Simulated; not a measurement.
fcc Ag

Calculation: PBE (plane waves, PAW).

Numerical settings: plane-wave cutoff 520 eV, 28×28×28 k mesh, Fermi–Dirac smearing of a width set by the program, no spin polarisation, scalar-relativistic PAW data made under PBE.

Cell: relaxed at this level.

For fcc Ag, the elastic constant C11 is 111 GPa. The elastic constant C12 comes out as 81.0 GPa. The elastic constant C44 is 42.2 GPa. The voigt–Reuss–Hill bulk modulus is 91.0 GPa and the polycrystal shear modulus (Hill average) comes out as 27.9 GPa. The Young modulus comes out as 75.9 GPa and the Poisson ratio is 0.361.

Measured, for comparison: elastic constant C11 131 GPa, elastic constant C12 97.3 GPa, elastic constant C44 51.1 GPa (0 K, low-temperature values given for 0 K; zero-point effects included; as tabulated in Li et al. (2021), arXiv:2102.01972). Computed (rounded) less measured: elastic constant C11 -15 %, elastic constant C12 -17 %, elastic constant C44 -17 %.

Elastic constants are with the ions relaxed.

Static lattice: no zero-point or thermal effects.

The program is a first-principles code.
